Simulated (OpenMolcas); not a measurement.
# C3H4F2 (SMILES F/C=C\CF): a chain of runs, part 3 of 3

OpenMolcas 26.06. The steps go on from the part before.

**6. An energy scan at MC-PDFT[tPBE](2,2)/ANO-RCC-VDZP (DKH2, RICD fitting) (run 5)**

The input, step5.inp:

```
>>> COPY $CurrDir/step2.RasOrb $Project.RasOrb
>>> ForEach K in (1, 2, 3, 4, 5, 6, 7, 8, 9)

&gateway
  coord = $CurrDir/point$K.xyz
  basis = ANO-RCC-VDZP
  group = NoSym
  ricd

&seward

&rasscf
  fileorb = $Project.RasOrb
  spin = 1
  nactel = 2 0 0
  inactive = 19
  ras2 = 2
  orblisting = Nothing

&mcpdft
  ksdft = T:PBE
>>> EndDo
```

Command:

```sh
$ export MOLCAS_MEM=1860
$ pymolcas step5.inp > step5.log
```

Output:

```text
--- Start Module: gateway ---

                                              &GATEWAY

                       available to each process: 1.9 GB of memory, 1 thread

++    Symmetry information:
      ---------------------

                    Character Table for C1

                             E
                    a        1  x, y, xy, Rz, z, xz, Ry, yz, Rx, I
--

++    Basis set information:
      ----------------------

      Basis set label: F.ANO-RCC...3S2P1D.

      Electronic valence basis set:
      ------------------
      Associated Effective Charge   9.000000 au
      Associated Actual Charge      9.000000 au
      Nuclear Model: Point charge

      Shell  nPrim  nBasis  Cartesian Spherical Contaminant
         s      14       3        X
         p       9       2        X
         d       4       1                 X

      Basis set label: C.ANO-RCC...3S2P1D.

      Electronic valence basis set:
      ------------------
      Associated Effective Charge   6.000000 au
      Associated Actual Charge      6.000000 au
      Nuclear Model: Point charge

      Shell  nPrim  nBasis  Cartesian Spherical Contaminant
         s      14       3        X
         p       9       2        X
         d       4       1                 X

      Basis set label: F.ANO-RCC...3S2P1D.

      Electronic valence basis set:
      ------------------
      Associated Effective Charge   9.000000 au
      Associated Actual Charge      9.000000 au
      Nuclear Model: Point charge

      Shell  nPrim  nBasis  Cartesian Spherical Contaminant
         s      14       3        X
         p       9       2        X
         d       4       1                 X

      Basis set label: H.ANO-RCC...2S1P.

      Electronic valence basis set:
      ------------------
      Associated Effective Charge   1.000000 au
      Associated Actual Charge      1.000000 au
      Nuclear Model: Point charge

      Shell  nPrim  nBasis  Cartesian Spherical Contaminant
         s       8       2        X
         p       4       1        X
--

++    Molecular structure info:
      -------------------------

                    ************************************************
                    **** Cartesian Coordinates / bohr, angstrom ****
                    ************************************************

     Center  Label                x              y              z                     x              y              z
        1      F1              -3.156115       1.168656      -1.516598             -1.670144       0.618426      -0.802549
        2      C2              -1.430145      -0.158359      -2.170917             -0.756800      -0.083800      -1.148800
        3      C3               0.510037      -0.671609      -0.688427              0.269900      -0.355400      -0.364300
[... 5 lines of this table left out ...]
        9      H9              -0.666317       1.619117       2.431889             -0.352600       0.856800       1.286900

                    ***************************************
                    *    InterNuclear Distances / bohr    *
                    ***************************************

               1 F1            2 C2            3 C3            4 C4            5 F5            6 H6
    1 F1       0.000000
    2 C2       2.273340        0.000000
    3 C3       4.184867        2.495097        0.000000
    4 C4       5.339830        4.701336        2.805529        0.000000
[... 4 lines of this table left out ...]
    9 H9       4.689622        4.992863        4.045690        2.062505        3.808825        7.039811

               7 H7            8 H8            9 H9
    7 H7       0.000000
    8 H8       4.911362        0.000000
    9 H9       5.858552        3.365969        0.000000

                    *******************************************
                    *    InterNuclear Distances / angstrom    *
                    *******************************************

               1 F1            2 C2            3 C3            4 C4            5 F5            6 H6
    1 F1       0.000000
    2 C2       1.203000        0.000000
    3 C3       2.214536        1.320348        0.000000
    4 C4       2.825717        2.487840        1.484622        0.000000
[... 4 lines of this table left out ...]
    9 H9       2.481641        2.642109        2.140887        1.091431        2.015544        3.725308

               7 H7            8 H8            9 H9
    7 H7       0.000000
    8 H8       2.598981        0.000000
    9 H9       3.100212        1.781194        0.000000

                    **************************************
                    *    Valence Bond Angles / degree    *
                    **************************************
                          Atom centers                 Phi
                      1 F1       2 C2       3 C3       122.64
                      1 F1       2 C2       6 H6       112.16
                      3 C3       2 C2       6 H6       125.20
                      2 C2       3 C3       4 C4       124.88
                      2 C2       3 C3       7 H7       117.18
                      4 C4       3 C3       7 H7       117.94
                      3 C3       4 C4       5 F5       109.86
                      3 C3       4 C4       8 H8       111.01
                      3 C3       4 C4       9 H9       111.51
                      5 F5       4 C4       8 H8       107.00
                      5 F5       4 C4       9 H9       108.21
                      8 H8       4 C4       9 H9       109.12

[... 153 lines left out ...]
      Convergence after 11 iterations
[... 12 lines left out ...]
      conf/sym  11     Coeff  Weight
[... 14 lines left out ...]
      RASSCF energy for state  1                   -315.11085150
[... 42 lines left out ...]
      Dipole Moment (debye):
[... 109 lines left out ...]
      Wave function energy weight                0.00
[... 282 lines left out ...]
      Nuclear repulsion energy =  168.44857671
[... 89 lines left out ...]
      printout of CI-coefficients larger than  0.05 for root  1
[... 9 lines left out ...]
      *                                                    Final results                                                     *
[... 19 lines left out ...]
::    RASSCF root number  1 Total energy:   -315.13196854
[... 83 lines left out ...]
      Spin density orbitals for root   1 are written to the SPDORB.1 file
[... 117 lines left out ...]
      Total MCPDFT energy for state   1                                  -316.33921500
[... 299 lines left out ...]
      Convergence after 11 iterations
[... 12 lines left out ...]
      conf/sym  11     Coeff  Weight
[... 14 lines left out ...]
      RASSCF energy for state  1                   -315.12437295
[... 42 lines left out ...]
      Dipole Moment (debye):
[... 109 lines left out ...]
      Wave function energy weight                0.00
[... 280 lines left out ...]
      Nuclear repulsion energy =  161.16116221
[... 89 lines left out ...]
      printout of CI-coefficients larger than  0.05 for root  1
[... 9 lines left out ...]
      *                                                    Final results                                                     *
[... 19 lines left out ...]
::    RASSCF root number  1 Total energy:   -315.09375949
[... 83 lines left out ...]
      Spin density orbitals for root   1 are written to the SPDORB.1 file
[... 117 lines left out ...]
      Total MCPDFT energy for state   1                                  -316.29870046
[... 297 lines left out ...]
      Convergence after 30 iterations
[... 12 lines left out ...]
      conf/sym  11     Coeff  Weight
[... 14 lines left out ...]
      RASSCF energy for state  1                   -315.04873993
[... 42 lines left out ...]
      Dipole Moment (debye):
[... 109 lines left out ...]
      Wave function energy weight                0.00
[... 280 lines left out ...]
      Nuclear repulsion energy =  151.97899718
[... 89 lines left out ...]
      printout of CI-coefficients larger than  0.05 for root  1
[... 9 lines left out ...]
      *                                                    Final results                                                     *
[... 19 lines left out ...]
::    RASSCF root number  1 Total energy:   -315.00755953
[... 81 lines left out ...]
      Spin density orbitals for root   1 are written to the SPDORB.1 file
[... 117 lines left out ...]
      Total MCPDFT energy for state   1                                  -316.19263222
[... 297 lines left out ...]
      Convergence after 22 iterations
[... 12 lines left out ...]
      conf/sym  11     Coeff  Weight
[... 14 lines left out ...]
      RASSCF energy for state  1                   -314.98419684
[... 42 lines left out ...]
      Dipole Moment (debye):
[... 107 lines left out ...]
      Wave function energy weight                0.00
[... 280 lines left out ...]
      Nuclear repulsion energy =  142.68867201
[... 89 lines left out ...]
      printout of CI-coefficients larger than  0.05 for root  1
[... 9 lines left out ...]
      *                                                    Final results                                                     *
[... 19 lines left out ...]
::    RASSCF root number  1 Total energy:   -314.97559176
[... 81 lines left out ...]
      Spin density orbitals for root   1 are written to the SPDORB.1 file
[... 117 lines left out ...]
      Total MCPDFT energy for state   1                                  -316.12960832
[... 297 lines left out ...]
      Convergence after 25 iterations
[... 12 lines left out ...]
      conf/sym  11     Coeff  Weight
[... 14 lines left out ...]
      RASSCF energy for state  1                   -314.97368777
[... 42 lines left out ...]
      Dipole Moment (debye):
[... 14 lines left out ...]
++    LoProp analysis:
      ----------------

++    Static properties:
      ------------------

      LoProp Charges per center

                   F1       C2       C3       C4       F5       H6       H7       H8       H9
      Nuclear      9.0000   6.0000   6.0000   6.0000   9.0000   1.0000   1.0000   1.0000   1.0000
      Electronic  -9.0008  -6.1154  -6.1287  -5.8371  -9.3681  -0.8714  -0.8827  -0.8991  -0.8967

      Total       -0.0008  -0.1154  -0.1287   0.1629  -0.3681   0.1286   0.1173   0.1009   0.1033
--

      Natural Bond Order analysis for root number:  1

++    Natural Bond Order analysis
      ---------------------------
      Based on LoProp computed density
      -------------------------------------------------------------------------------------
      Atom A       Atom B       Bond Order
      -------------------------------------------------------------------------------------
      NBO located      1.000 non-bonded electrons on atom F1
      NBO located      1.000 non-bonded electrons on atom F1
      NBO located      0.998 non-bonded electrons on atom C2
      NBO located      0.999 non-bonded electrons on atom C3
      NBO located      0.998 non-bonded electrons on atom C4
      NBO located      1.000 non-bonded electrons on atom F5
      NBO located      0.974 non-bonded electrons on atom F5
      The remaining   15.600 electrons are to be considered as diffuse
--

--

      Average orbitals are written to the RASORB file
      Natural orbitals for root   1 are written to the RASORB.1 file
      Spin density orbitals for root   1 are written to the SPDORB.1 file

--- Stop Module: rasscf /rc=_RC_ALL_IS_WELL_ ---
--- Module rasscf spent 5 seconds ---

--- Start Module: mcpdft ---

                                              &MCPDFT

                       available to each process: 1.9 GB of memory, 1 thread

 ###############################################################################
 ###    WARNING: Deprecation warning: KSDF should be replaced                ###
 ###    with FUNC keyword                                                    ###
 ###############################################################################

++    Wave function specifications:
      -----------------------------

      Number of closed shell electrons          38
      Number of electrons in active shells       2
      Max number of holes in RAS1 space          0
      Max nr of electrons in RAS3 space          0
      Number of inactive orbitals               19
      Number of active orbitals                  2
      Number of secondary orbitals              69
      Spin quantum number                      0.0
      State symmetry                             1
      Number of CSFs                             3
      Number of RASSCF root(s) available         1
--

++    Orbital specifications:
      -----------------------

      Symmetry species                           1
                                                 a
      Frozen orbitals                            0
      Inactive orbitals                         19
      Active orbitals                            2
      RAS1 orbitals                              0
      RAS2 orbitals                              2
      RAS3 orbitals                              0
      Secondary orbitals                        69
      Deleted orbitals                           0
      Number of basis functions                 90
--

++    MCPDFT specifications:
      ----------------------

      Cholesky decomposition                     On
      Type of calculation                        MC-PDFT
      On-Top Functional                          T:PBE
      Exchange scaling factor                    1.00
      Correlation scaling factor                 1.00
      Wave function energy weight                0.00
--

      Numerical integration parameters
      --------------------------------
      Radial quadrature type:                         MHL
      Size of radial grid:                            75
      Lebedev angular grid:                           29
      Angular grid pruned with the crowding factor:  3.00E+00
                                 and fading factor:  6.00E+00
      Screening threshold for integral computation:   1.00E-11
      Radial quadrature accuracy:                     1.00E-25
      Maximum batch size:                             128
      AO values are stored on disk

++    DFT functional specifications:
      ------------------------------
      Using Libxc version: 6.2.2
      Please cite the following reference:
      S. Lehtola, C. Steigemann, M. J.T. Oliveira, and M. A.L. Marques.,  SoftwareX 7, 1–5 (2018) doi:10.1016/j.softx.2017.11.002

      * Perdew, Burke & Ernzerhof
        - J. P. Perdew, K. Burke, and M. Ernzerhof.,  Phys. Rev. Lett. 77, 3865 (1996) doi:10.1103/PhysRevLett.77.3865
        - J. P. Perdew, K. Burke, and M. Ernzerhof.,  Phys. Rev. Lett. 78, 1396 (1997) doi:10.1103/PhysRevLett.78.1396
      * Perdew, Burke & Ernzerhof
        - J. P. Perdew, K. Burke, and M. Ernzerhof.,  Phys. Rev. Lett. 77, 3865 (1996) doi:10.1103/PhysRevLett.77.3865
        - J. P. Perdew, K. Burke, and M. Ernzerhof.,  Phys. Rev. Lett. 78, 1396 (1997) doi:10.1103/PhysRevLett.78.1396
--
   File JOBOLD not found -- use JOBIPH.
      The MO-coefficients are taken from the file:
      JOBIPH
 Reference MC-SCF energies taken from JOBIPH

++    MC-PDFT RESULTS, STATE 0001
      ---------------------------

      MCSCF reference energy                                             -314.97368777

      Integrated total density:                                                 40.000
      Integrated alpha density before functional transformation:                20.000
      Integrated  beta density before functional transformation:                20.000
      Integrated alpha density  after functional transformation:                20.994
      Integrated  beta density  after functional transformation:                19.006
      Integrated alpha tau     before functional transformation:                 0.000
      Integrated  beta tau     before functional transformation:                 0.000
      Integrated alpha tau      after functional transformation:                 0.000
      Integrated  beta tau      after functional transformation:                 0.000
      NOTE:
      Densities after transformation are intermediate quantities
      and should not be interpreted as real spin densities

      Exchange energy scaling factor                                          1.000000
      Correlation energy scaling factor                                       1.000000

      Integrated alpha exchange energy                                      -19.125826
      Integrated beta  exchange energy                                      -17.832790
      Integrated  correlation   energy                                       -1.298279

      Nuclear Repulsion energy                                            137.25674969
      CASSCF contribution energy                                         -277.86846499
      On-top energy                                                       -38.25689579

      Total MCPDFT energy for state   1                                  -316.12536078
--

::    MCPDFT root number  1 Total energy:   -316.12536078

--- Stop Module: mcpdft /rc=_RC_ALL_IS_WELL_ ---
--- Module mcpdft spent 1 second ---

>>> END FOREACH

.##################.
.# Happy landing! #.
.##################.

    Timing: Wall=82.37 User=76.72 System=5.52
```

Wall time 83 s (1 thread of Arm Neoverse V1, shared host); peak memory 0.083 GiB.

The scan, from its lowest point:

| C2–F1 (Å) | energy (kJ/mol) |
| --- | --- |
| 1.203 | 54.8 |
| 1.336 | 0.0 |
| 1.470 | 21.6 |
| 1.670 | 106.4 |
| 1.938 | 237.6 |
| 2.272 | 384.9 |
| 2.672 | 499.8 |
| 3.207 | 550.3 |
| 4.009 | 561.5 |

**7. Outcome**

The summary covers parts 1 to 3.

| quantity | value |
| --- | --- |
| run 1, HF/ANO-RCC-MB: total energy | -314.77381 Eh |
| run 1, HF/ANO-RCC-MB: dipole moment | 2.22 D |
| run 1, HF/ANO-RCC-MB: HOMO energy | -12.29 eV |
| run 1, HF/ANO-RCC-MB: LUMO energy | 3.68 eV |
| run 1, HF/ANO-RCC-MB: HOMO–LUMO gap | 15.97 eV |
| run 2, CASSCF(2,2)/ANO-RCC-VDZP: total energy | -315.13197 Eh |
| run 2, CASSCF(2,2)/ANO-RCC-VDZP: dipole moment (CASSCF density) | 2.31 D |
| run 3, CASPT2(2,2)/ANO-RCC-VDZP: lowest energy of the scan | -315.89461 Eh |
| run 4, SC-NEVPT2(2,2)/ANO-RCC-VDZP: lowest energy of the scan | -315.89326 Eh |
| run 5, MC-PDFT[tPBE](2,2)/ANO-RCC-VDZP: lowest energy of the scan | -316.33922 Eh |

Mulliken charges (run 1, HF/ANO-RCC-MB) run from -0.32 on F5 to +0.21 on H9.
